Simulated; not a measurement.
TlBr (CsCl type, Pm-3m), r²SCAN (plane waves, PAW), all energies at zero smearing, with the estimated change up to a 700 eV cutoff added, with one set of potentials and settings (totals compare only within such a set). Cell of 2 atoms (1 Tl, 1 Br): -14253.388 eV.

```tsv
element	reference phase	E (eV/atom)
Tl	P6_3/mmc, 2 atoms in the cell	-11458.5836
Br	Cmce, 4 atoms in the cell	-2792.8603
```

Formation energy per atom, worked out: (-14253.388 − 1×(-11458.5836) − 1×(-2792.8603))/2 = -0.972 eV/atom (-94 kJ per mol of atoms), at 0 K, without zero-point energy or fitted corrections.

Measured, for comparison: ΔH_f (eV/atom) -0.89 [room temperature; 298 K; as given in Amanda Wang, Ryan Kingsbury, Matthew McDermott et al., Scientific Reports (2021), doi:10.1038/s41598-021-94550-5] against -0.97. The calculation is for a static lattice.

Symmetry was held in the r²SCAN relaxation. The volume moved by -35 % from the start of the relaxation. The references are the lowest solids computed at this level, not always the standard phases. Spin–orbit coupling is left out wherever it is not named.

Potentials: the later of the program's two PAW sets.
